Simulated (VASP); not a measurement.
## Bulk modulus of diamond and zinc-blende semiconductors: measurement against r2SCAN

Computed values from VASP (plane waves, PAW); cells keep the symmetry of their structure type. Static lattice, from a third-order Birch-Murnaghan fit over five volumes at each level.

Here x stands for r2SCAN B0 and y for measured B0.

| solid | r2SCAN B0 (GPa) | measured B0 (GPa) | cut-off (eV) | basis of the measured value |
|---|---|---|---|---|
| Sn | 42.9 | ? | 520 | 0 K, zero-point corrected |
| InSb | 43.3 | 46.1 | 520 | 0 K, zero-point corrected |
| InP | 68.3 | 72.0 | 520 | 0 K, zero-point corrected |
| BP | 169.8 | 176.5 | 520 | 0 K, zero-point corrected |
| SiC | 226.8 | 229.1 | 520 | 0 K, zero-point corrected |
| C | 450.0 | 454.7 | 520 | 0 K, zero-point corrected |

Taking a straight line for y over the 5 complete rows: With u = x - 192, the rows have u = -148.70, -123.70, -22.20, 34.80, 258.00. Means: u -0.36000, y 195.68. About the means, the sum of products is 105960 and the sum of squares of u is 105680; the slope is their ratio. Least squares gives y = 196.04 + 1.00262·u. Residuals (row less fit): -0.85, -0.02, 2.72, -1.83, -0.02; standard error 1.95 (degrees of freedom: 3). The slope is 1.00 with a standard error of 0.0060. Before the fit, r2SCAN less measured has mean -4.04, mean absolute 4.04 and median absolute 3.70 GPa over these 5 rows.

Question: Estimate the missing y (x = 42.9); what was measured?

Answer: u = -149.10, so y = 196.04 + 1.00262 × (-149.10) = 46.55 GPa. The measured value is 42.8 GPa, 3.75 GPa below the prediction (0.9 % of the range of y in the table). The row lies outside the fitted rows, so this is an extrapolation. From the scatter of the fitted rows alone, a prediction at this place has a standard error of 2.32 GPa, so the miss is 1.6 times that.

Plain r2SCAN misses this row by 0.1 GPa. Sn is here grey tin, stable below 13 °C. The rows are a random draw of 6 from the 12 solids that have both values on this basis (zero-point corrected by the source), of 22 computed in this series. Not drawn: V to Ni and open 4f shells, rows kept for tests, unfit runs, cells that left their space group, values derived or compiled from fits, values whose temperature is given only as extrapolated, encyclopaedia, home-page and unnamed sources, sources from 2025 on. Measured values as quoted by these papers, many of them computational: Sn Daniel Mejia-Rodriguez et al., Physical Review B (2018), arXiv:1807.09216; InSb Daniel Mejia-Rodriguez et al., Physical Review B (2018), arXiv:1807.09216; InP Daniel Mejia-Rodriguez et al., Physical Review B (2018), arXiv:1807.09216; BP Tamar Goldzak et al., The Journal of Chemical Physics (2022), arXiv:2208.04865; SiC Daniel Mejia-Rodriguez et al., Physical Review B (2018), arXiv:1807.09216; C Daniel Mejia-Rodriguez et al., Physical Review B (2018), arXiv:1807.09216.
